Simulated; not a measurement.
**CHAlO (singlet): one geometry, many settings**

What do other methods and options give for CHAlO (singlet) at this geometry, and how long do they take?

Method: the settings change from run to run; program: unnamed code, Gaussian basis.

12 further runs of the same task are left out: 4 that didn't finish, 8 set aside as unsound or not needed.

**1. What is computed**

The geometry is a PBE0/def2-TZVP stationary point (not a proven minimum).

4 atoms, charge 0, spin multiplicity 1.

Atoms are counted from 1 here; the program's logs count them from 0.

Bond lengths: Al1–C2 1.941 Å, C2–O3 1.271 Å, O3–H4 0.981 Å. Angles: Al1–C2–O3 163.8°, C2–O3–H4 112.9°.

**2. CCSD(T)/cc-pVDZ**

in.yaml

```yaml
crystal:
  periodic: [false, false, false]
  atoms:
    - {symbol: Al, position_ang: [-0.009921, -0.160643, 2.198879]}
    - {symbol: C, position_ang: [0.147232, -0.100915, 0.265352]}
    - {symbol: O, position_ang: [-0.026358, -0.287752, -0.980243]}
    - {symbol: H, position_ang: [-0.110953, 0.549310, -1.483988]}
basis:
  gaussian: {orbitals: cc-pVDZ}
magnetization: {spin_polarized: false}
hamiltonian: {xc: {name: PBE0}}
correlation: {method: ccsd_t, electrons: outside_noble_gas}
accuracy: high
```

Launch:

```console
dft run in.yaml --threads 1 --pin off --events-out ev --progress --plain --max-ram 2393MiB
```

Standard output, shortened:

```text
Functional definition: PBE0
  name "PBE0"
  cite "Adamo & Barone, J. Chem. Phys. 110, 6158 (1999) doi:10.1063/1.478522"
  cite "Perdew, Burke & Ernzerhof, Phys. Rev. Lett. 77, 3865 (1996) doi:10.1103/PhysRevLett.77.3865"
  parent pbe
[...]
1052 factors; integrals over basis functions are off by at most 3.5e-9 eV
[...]
mean field -9686.53696183 eV, -355.9736675768 hartree, gradient 4.9e-8 eV, S^2 0.000000; 2 other end points of the search recorded, 0 dependent functions left out; unrestricted orbitals would lower it
unrestricted determinant -9663.23282602 eV, -355.1172563818 hartree, S^2 0.9951
7 core orbitals not correlated: weight in the atoms' cores, before any rotation towards them, 1.000 or more for the frozen orbitals, at most 0.000 for the correlated occupied ones
reference -9662.20507221 eV, -355.0794871260 hartree; 7, 7 occupied and 37, 37 virtual orbitals, 1052 factors
second order -9.96649037 eV of doubles, -0.27086981 eV of singles
cycle   1  -10.07856107 eV  change    1.5e-1 eV  update   1.1e-1
[...]
cycle  35  -10.59123819 eV  change  -2.1e-10 eV  update   1.2e-9
perturbative correction -0.41433389 eV, -0.0152264897 hartree
Total energy: -9673.21064430 eV, -355.4839344403 hartree
```

Run time: 4.5 s. Hardware: 1 thread of Arm Neoverse V2, shared host.

From the report: correlation -11.0056 eV; T1 0.010; largest double amplitude 0.09. The orbitals are Kohn-Sham ones, so correlation energy and T1 don't compare with those on Hartree-Fock orbitals.

**3. HF/cc-pVDZ**

Changes to in.yaml since step 2:

```diff
@@ -10,4 +10,4 @@
 magnetization: {spin_polarized: false}
-hamiltonian: {xc: {name: PBE0}}
-correlation: {method: ccsd_t, electrons: outside_noble_gas}
-accuracy: high
+hamiltonian: {xc: hf}
+scf: {lower_state_search: off}
+output: {forces: true, orbitals: {seedname: orbitals}}
```

The command is unchanged.

Standard output, shortened:

```text
Functional definition: HF
  name "HF"
  cite "Fock, Z. Phys. 61, 126 (1930) doi:10.1007/BF01340294"
  parent pbe
[...]
488 factors; integrals over basis functions are off by at most 1.1e-3 eV
[...]
mean field -9662.63814360 eV, -355.0954022059 hartree, gradient 2.4e-6 eV, S^2 0.000000; 0 other end points of the search recorded, 0 dependent functions left out
[...]
reference -9662.63814360 eV, -355.0954022059 hartree; 14, 14 occupied and 37, 37 virtual orbitals, 488 factors
Total energy: -9662.63814360 eV, -355.0954022059 hartree
Atom 0 at    -0.009921    -0.160643     2.198879 Å, force     0.127007    -0.007501     0.121021 eV/Å
Atom 1 at     0.147232    -0.100915     0.265352 Å, force    -0.314335     0.100643    -0.088925 eV/Å
Atom 2 at    -0.026358    -0.287752    -0.980243 Å, force     0.017645     0.877404    -0.738916 eV/Å
Atom 3 at    -0.110953     0.549310    -1.483988 Å, force     0.169683    -0.970545     0.706819 eV/Å
Dipole moment:     0.019776     0.228816    -0.520985 e Å
Checks for a lower state left out: stability, starts, cluster_reference, orbital_swaps, neighbouring_geometries, increment
```

Run time: 0.33 s. Hardware: 1 thread of Arm Neoverse V2, shared host.

**4. CCSD on UHF/def2-SVP**

Changes to in.yaml since step 3:

```diff
@@ -8,6 +8,5 @@
 basis:
-  gaussian: {orbitals: cc-pVDZ}
-magnetization: {spin_polarized: false}
-hamiltonian: {xc: hf}
+  gaussian: {orbitals: def2-SVP, point_charges: [{charge: 0.50, position_ang: [3.802, 0.917, 0.769]}]}
+magnetization: {spin_polarized: true, initial_magnetization: 0}
+correlation: {method: ccsd, electrons: outside_noble_gas}
 scf: {lower_state_search: off}
-output: {forces: true, orbitals: {seedname: orbitals}}
```

Same command.

Standard output, shortened:

```text
Functional definition: HF
  name "HF"
  cite "Fock, Z. Phys. 61, 126 (1930) doi:10.1007/BF01340294"
  parent pbe
[...]
485 factors; integrals over basis functions are off by at most 1.2e-3 eV
[...]
mean field -9657.72243452 eV, -354.9147532292 hartree, gradient 2.4e-6 eV, S^2 0.000000; 0 other end points of the search recorded, 0 dependent functions left out
7 core orbitals not correlated: weight in the atoms' cores, before any rotation towards them, 1.000 or more for the frozen orbitals, at most 0.000 for the correlated occupied ones
reference -9657.72243452 eV, -354.9147532292 hartree; 7, 7 occupied and 37, 37 virtual orbitals, 485 factors
second order -9.25911142 eV of doubles, -0.00000000 eV of singles
cycle   1  -9.59364493 eV  change   -3.3e-1 eV  update   1.1e-1
[...]
cycle  20  -10.10061967 eV  change   -2.6e-6 eV  update   5.3e-6
Total energy: -9667.82305419 eV, -355.2859441555 hartree
Checks for a lower state left out: stability, starts, cluster_reference, orbital_swaps, neighbouring_geometries, increment
```

It took 1.3 s on 1 thread of Arm Neoverse V2, shared host.

From the report: ⟨S²⟩ of the determinant 0.000 (pure singlet: 0.00); correlation -10.1006 eV; T1 0.030; largest double amplitude 0.09.

**5. BCCD on RHF/def2-SVP**

in.yaml

```yaml
crystal:
  periodic: [false, false, false]
  atoms:
    - {symbol: Al, position_ang: [-0.009921, -0.160643, 2.198879]}
    - {symbol: C, position_ang: [0.147232, -0.100915, 0.265352]}
    - {symbol: O, position_ang: [-0.026358, -0.287752, -0.980243]}
    - {symbol: H, position_ang: [-0.110953, 0.549310, -1.483988]}
basis:
  gaussian: {orbitals: def2-SVP}
magnetization: {spin_polarized: false}
correlation: {method: bccd, electrons: all}
scf: {omitted_lower_state_checks: [cluster_reference]}
```

Same command.

Standard output, shortened:

```text
Functional definition: HF
  name "HF"
  cite "Fock, Z. Phys. 61, 126 (1930) doi:10.1007/BF01340294"
  parent pbe
[...]
485 factors; integrals over basis functions are off by at most 1.2e-3 eV
[...]
mean field -9657.77734544 eV, -354.9167711683 hartree, gradient 2.3e-6 eV, S^2 0.000000; 7 other end points of the search recorded, 0 dependent functions left out; unrestricted orbitals would lower it
reference -9657.77734544 eV, -354.9167711683 hartree; 14, 14 occupied and 37, 37 virtual orbitals, 485 factors
second order -9.60913433 eV of doubles, -0.00000000 eV of singles
cycle   1  -9.94289414 eV  change   -3.3e-1 eV  update   1.1e-1
[...]
cycle  17  -10.39177439 eV  change   -1.2e-5 eV  update   2.2e-5
Total energy: -9668.16911983 eV, -355.2986618334 hartree
Checks for a lower state left out: cluster_reference
```

Wall time 1.9 s (1 thread of Arm Neoverse V2, shared host).

From the report: correlation -10.3918 eV; largest double amplitude 0.09.

**6. HF/cc-pVDZ**

Changes to in.yaml since step 5:

```diff
@@ -8,5 +8,6 @@
 basis:
-  gaussian: {orbitals: def2-SVP}
+  gaussian: {orbitals: cc-pVDZ}
 magnetization: {spin_polarized: false}
-correlation: {method: bccd, electrons: all}
-scf: {omitted_lower_state_checks: [cluster_reference]}
+hamiltonian: {xc: hf}
+accuracy: high
+output: {orbitals: {seedname: orbitals}}
```

Same command.

Standard output:

```text
Functional definition: HF
  name "HF"
  cite "Fock, Z. Phys. 61, 126 (1930) doi:10.1007/BF01340294"
  parent pbe
  exchange = exact_x
  correlation = 0
1052 factors; integrals over basis functions are off by at most 3.5e-9 eV
mean field evaluation 1: about -9661.4414 eV, gradient 1.9e1 eV
mean field evaluation 2: about -9661.4456 eV, gradient 1.9e1 eV
mean field evaluation 4: about -9662.5872 eV, gradient 3.0e0 eV
mean field evaluation 8: about -9662.6363 eV, gradient 1.9e-1 eV
mean field evaluation 16: about -9660.7992 eV, gradient 1.3e1 eV
mean field evaluation 32: about -9662.1496 eV, gradient 1.3e0 eV
mean field evaluation 64: about -9662.6341 eV, gradient 4.2e-1 eV
mean field -9662.63820745 eV, -355.0954045525 hartree, gradient 5.8e-8 eV, S^2 0.000000; 0 other end points of the search recorded, 0 dependent functions left out
reference -9662.63820745 eV, -355.0954045525 hartree; 14, 14 occupied and 37, 37 virtual orbitals, 1052 factors
Total energy: -9662.63820745 eV, -355.0954045525 hartree
```

Wall time 0.66 s (1 thread of Arm Neoverse V2, shared host).

**7. CISD/cc-pVDZ**

Changes to in.yaml since step 6:

```diff
@@ -9,5 +9,4 @@
   gaussian: {orbitals: cc-pVDZ}
-magnetization: {spin_polarized: false}
-hamiltonian: {xc: hf}
-accuracy: high
-output: {orbitals: {seedname: orbitals}}
+correlation: {active_space: {ras: {orbitals: [7, 0, 37], electrons: 14, max_holes: 2, max_particles: 2}, fixed_orbitals: true}}
+scf: {lower_state_search: light}
+output: {forces: true}
```

Launched as before.

Standard output, shortened:

```text
Functional definition: HF
  name "HF"
  cite "Fock, Z. Phys. 61, 126 (1930) doi:10.1007/BF01340294"
  parent pbe
[...]
488 factors; integrals over basis functions are off by at most 1.1e-3 eV
[...]
mean field -9662.63814360 eV, -355.0954022059 hartree, gradient 2.4e-6 eV, S^2 0.000000; 4 other end points of the search recorded, 0 dependent functions left out
reference -9662.63814360 eV, -355.0954022059 hartree; 14, 14 occupied and 37, 37 virtual orbitals, 488 factors
state -9671.73116903 eV, -355.4295647269 hartree
[...]
Total energy: -9671.73116903 eV, -355.4295647269 hartree
Atom 0 at    -0.009921    -0.160643     2.198879 Å, force     0.058235     0.006686     0.273019 eV/Å
Atom 1 at     0.147232    -0.100915     0.265352 Å, force    -0.095898     0.198661     0.299782 eV/Å
Atom 2 at    -0.026358    -0.287752    -0.980243 Å, force    -0.028779    -0.081147    -0.860185 eV/Å
Atom 3 at    -0.110953     0.549310    -1.483988 Å, force     0.066443    -0.124200     0.287384 eV/Å
Dipole moment:     0.015127     0.220874    -0.614047 e Å
```

Wall time 3 s (1 thread of Arm Neoverse V2, shared host).

From the report: 95,572 determinants.

**8. BCCD(T) on UHF/6-31G***

in.yaml

```yaml
crystal:
  periodic: [false, false, false]
  atoms:
    - {symbol: Al, position_ang: [-0.009921, -0.160643, 2.198879]}
    - {symbol: C, position_ang: [0.147232, -0.100915, 0.265352]}
    - {symbol: O, position_ang: [-0.026358, -0.287752, -0.980243]}
    - {symbol: H, position_ang: [-0.110953, 0.549310, -1.483988]}
basis:
  gaussian: {orbitals: "6-31G*", fitting: {mean_field: def2-universal-jkfit}}
magnetization: {spin_polarized: true, initial_magnetization: 0}
correlation: {method: bccd_t, electrons: outside_noble_gas}
```

Same command.

Standard output, shortened:

```text
Functional definition: HF
  name "HF"
  cite "Fock, Z. Phys. 61, 126 (1930) doi:10.1007/BF01340294"
  parent pbe
[...]
298 factors; integrals over basis functions are off by at most 1.0e-1 eV
[...]
mean field -9662.41393511 eV, -355.0871626960 hartree, gradient 3.2e-6 eV, S^2 0.978974; 18 other end points of the search recorded, 0 dependent functions left out
determinant -9662.41393511 eV, -355.0871626960 hartree, with singles and doubles -9671.83084826 eV, -355.4332278711 hartree
determinant -9662.36454622 eV, -355.0853476877 hartree, with singles and doubles -9671.70934187 eV, -355.4287625936 hartree
determinant -9659.87981371 eV, -354.9940354523 hartree, with singles and doubles -9669.88491540 eV, -355.3617161574 hartree
determinant -9662.41393511 eV, -355.0871626960 hartree, with singles and doubles -9671.85231251 eV, -355.4340166678 hartree
determinant -9662.36454622 eV, -355.0853476877 hartree, with singles and doubles -9671.74411424 eV, -355.4300404546 hartree
7 core orbitals not correlated: weight in the atoms' cores, before any rotation towards them, 1.000 or more for the frozen orbitals, at most 0.000 for the correlated occupied ones
reference -9662.41393511 eV, -355.0871626960 hartree; 7, 7 occupied and 37, 37 virtual orbitals, 298 factors
second order -8.51591854 eV of doubles, -0.00000000 eV of singles
cycle   1  -9.39666188 eV  change    4.2e-2 eV  update   2.3e-2
[...]
cycle  24  -9.39922545 eV  change   -4.3e-6 eV  update   9.2e-6
perturbative correction -0.36236936 eV, -0.0133168285 hartree
WARN: the results are in doubt because among natural orbitals full CI differs from the method by +0.271 eV
Total energy: -9672.17552992 eV, -355.4458946886 hartree
In doubt: among natural orbitals full CI differs from the method by +0.271 eV
```

Run time: 13 s. Hardware: 1 thread of Arm Neoverse V2, shared host.

From the report: ⟨S²⟩ of the determinant 0.979 (pure singlet: 0.00); correlation -9.7616 eV; largest double amplitude 0.06. The determinant is far from a pure spin state, so its energy mixes those of several spin states (harmless only where they are near-degenerate, as at dissociation). The program marks this result as in doubt; its last lines say why.

**9. HF/6-31G***

Changes to in.yaml since step 8:

```diff
@@ -8,4 +8,5 @@
 basis:
-  gaussian: {orbitals: "6-31G*", fitting: {mean_field: def2-universal-jkfit}}
+  gaussian: {orbitals: "6-31G*"}
 magnetization: {spin_polarized: true, initial_magnetization: 0}
-correlation: {method: bccd_t, electrons: outside_noble_gas}
+hamiltonian: {xc: hf, pseudopotentials: {relativity: none}}
+output: {orbitals: {seedname: orbitals}}
```

The command is unchanged.

Standard output, shortened:

```text
Functional definition: HF
  name "HF"
  cite "Fock, Z. Phys. 61, 126 (1930) doi:10.1007/BF01340294"
  parent pbe
[...]
467 factors; integrals over basis functions are off by at most 1.2e-3 eV
[...]
mean field -9662.41624057 eV, -355.0872474199 hartree, gradient 6.4e-6 eV, S^2 0.979039; 6 other end points of the search recorded, 0 dependent functions left out
reference -9662.41624057 eV, -355.0872474199 hartree; 14, 14 occupied and 37, 37 virtual orbitals, 467 factors
Total energy: -9662.41624057 eV, -355.0872474199 hartree
```

Wall time 1.7 s (1 thread of Arm Neoverse V2, shared host).

From the report: ⟨S²⟩ of the determinant 0.979 (pure singlet: 0.00). The determinant is far from a pure spin state, so its energy mixes those of several spin states (harmless only where they are near-degenerate, as at dissociation).

**10. BCCD(T)/6-31++G****

in.yaml

```yaml
crystal:
  periodic: [false, false, false]
  atoms:
    - {symbol: Al, position_ang: [-0.009921, -0.160643, 2.198879]}
    - {symbol: C, position_ang: [0.147232, -0.100915, 0.265352]}
    - {symbol: O, position_ang: [-0.026358, -0.287752, -0.980243]}
    - {symbol: H, position_ang: [-0.110953, 0.549310, -1.483988]}
basis:
  gaussian: {orbitals: "6-31++G**", fitting: {mean_field: def2-universal-jkfit}}
magnetization: {spin_polarized: false}
hamiltonian: {xc: {name: r2SCAN}}
correlation: {method: bccd_t, electrons: valence}
scf: {omitted_lower_state_checks: [cluster_reference]}
output: {forces: true}
```

The command is unchanged.

Standard output, shortened:

```text
Functional definition: r2SCAN
  name "r2SCAN"
  cite "Furness, Kaplan, Ning, Perdew & Sun, J. Phys. Chem. Lett. 11, 8208 (2020) doi:10.1021/acs.jpclett.0c02405"
  cite "Furness, Kaplan, Ning, Perdew & Sun, J. Phys. Chem. Lett. 11, 9248 (2020) doi:10.1021/acs.jpclett.0c03077"
  parent r2scan
[...]
298 factors; integrals over basis functions are off by at most 1.3e-1 eV
[...]
mean field -9690.16230644 eV, -356.1068965339 hartree, gradient 9.4e-6 eV, S^2 0.000000; 1 other end points of the search recorded, 0 dependent functions left out; unrestricted orbitals would lower it
7 core orbitals not correlated: weight in the atoms' cores, before any rotation towards them, 1.000 or more for the frozen orbitals, at most 0.000 for the correlated occupied ones
reference -9661.59413869 eV, -355.0570357330 hartree; 7, 7 occupied and 53, 53 virtual orbitals, 298 factors
second order -10.02866865 eV of doubles, -0.37092437 eV of singles
cycle   1  -10.07643096 eV  change    3.1e-1 eV  update   1.2e-1
[...]
cycle  20  -10.62549652 eV  change   -3.2e-6 eV  update   1.5e-6
perturbative correction -0.41601512 eV, -0.0152882735 hartree
[...]
Total energy: -9672.63565032 eV, -355.4628038013 hartree
Atom 0 at    -0.009921    -0.160643     2.198879 Å, force    -0.020346    -0.031127     0.260886 eV/Å
Atom 1 at     0.147232    -0.100915     0.265352 Å, force     0.217103     0.300050     1.131002 eV/Å
Atom 2 at    -0.026358    -0.287752    -0.980243 Å, force    -0.207482    -0.323529    -1.395237 eV/Å
Atom 3 at    -0.110953     0.549310    -1.483988 Å, force     0.010725     0.054606     0.003349 eV/Å
Dipole moment:     0.002664     0.227980    -0.559413 e Å
Checks for a lower state left out: cluster_reference
```

It took 10 s on 1 thread of Arm Neoverse V2, shared host.

From the report: correlation -11.0415 eV; largest double amplitude 0.08.

**11. All runs side by side**

 † marks a result that the program doubts.

| level | correlated | functions | energy (eV) | time |
| --- | --- | --- | --- | --- |
| CCSD(T)/cc-pVDZ (on PBE0 orbitals) | outside noble gas | 51 | -9673.2106 | 4.5 s |
| HF/cc-pVDZ |  | 51 | -9662.6381 | 0.33 s |
| CCSD on UHF/def2-SVP (beside a point charge) | outside noble gas | 51 | -9667.8231 | 1.3 s |
| BCCD on RHF/def2-SVP | all | 51 | -9668.1691 | 1.9 s |
| HF/cc-pVDZ |  | 51 | -9662.6382 | 0.66 s |
| CISD/cc-pVDZ | outside noble gas | 51 | -9671.7312 | 3 s |
| BCCD(T) on UHF/6-31G* † | outside noble gas | 51 | -9672.1755 | 13 s |
| HF/6-31G* |  | 51 | -9662.4162 | 1.7 s |
| BCCD(T)/6-31++G** (on r2SCAN orbitals) | valence | 67 | -9672.6357 | 10 s |

**12. Results**

| quantity | value |
| --- | --- |
| runs | 9 |
| quickest | HF/cc-pVDZ, 0.33 s |
| slowest | BCCD(T) on UHF/6-31G* †, 13 s |

What this shows: Total energies in different bases, with other cores or another treatment of relativity can't be set against each other. BCCD(T) on UHF/6-31G* † took 38 times as long as HF/cc-pVDZ; the jobs differ in more than the method.
